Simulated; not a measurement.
**ZrS₃ (P2₁/m, No. 11; cell taken from a computed entry)**

The numbers are results of PBEsol (plane waves, PAW), not measurements.

Numerical settings: plane-wave cutoff 520 eV, 8×10×4 k mesh (along the axes of the cell as run), Fermi–Dirac smearing 0.01 eV, scalar-relativistic PAW data made under PBE.

Cell (relaxed with PBEsol):

```yaml
crystal:
  lattice:
    - [5.07962, 0.00000, 0.01212]
    - [0.00000, 3.60120, 0.00000]
    - [-1.14412, 0.00000, 9.01799]
  atoms:
    - { symbol: Zr, position: [0.28368, 0.75000, 0.65248] }
    - { symbol: Zr, position: [0.71632, 0.25000, 0.34752] }
    - { symbol: S, position: [0.88261, 0.75000, 0.17521] }
    - { symbol: S, position: [0.11739, 0.25000, 0.82479] }
    - { symbol: S, position: [0.23791, 0.25000, 0.44545] }
    - { symbol: S, position: [0.76209, 0.75000, 0.55455] }
    - { symbol: S, position: [0.52672, 0.25000, 0.82462] }
    - { symbol: S, position: [0.47328, 0.75000, 0.17538] }
```

For ZrS₃ (P2₁/m, No. 11; cell taken from a computed entry), the band gap comes out as 0.92 eV and the smallest direct gap on the k points sampled is 1.07 eV. The Γ–Γ gap is 1.13 eV.

Measured, for comparison: band gap 1.91 eV (temperature not stated, the source names no phase, not corrected to a static lattice, measured, cited, our sources range from 1.91 to 2.00; as tabulated in Island et al. (2017), arXiv:1702.01865).

Note: this cell isn't known to be the ambient phase, and symmetry holds it in the calculation; the cell has widely spaced layers and the level no dispersion term, so their spacing and the moduli can rest on weak binding.

Spin–orbit coupling is not included.

Static lattice: no zero-point or thermal effects.

Cost on a shared machine: about 2.3 core-minutes (a rough figure).

The program is a code for electronic structure.
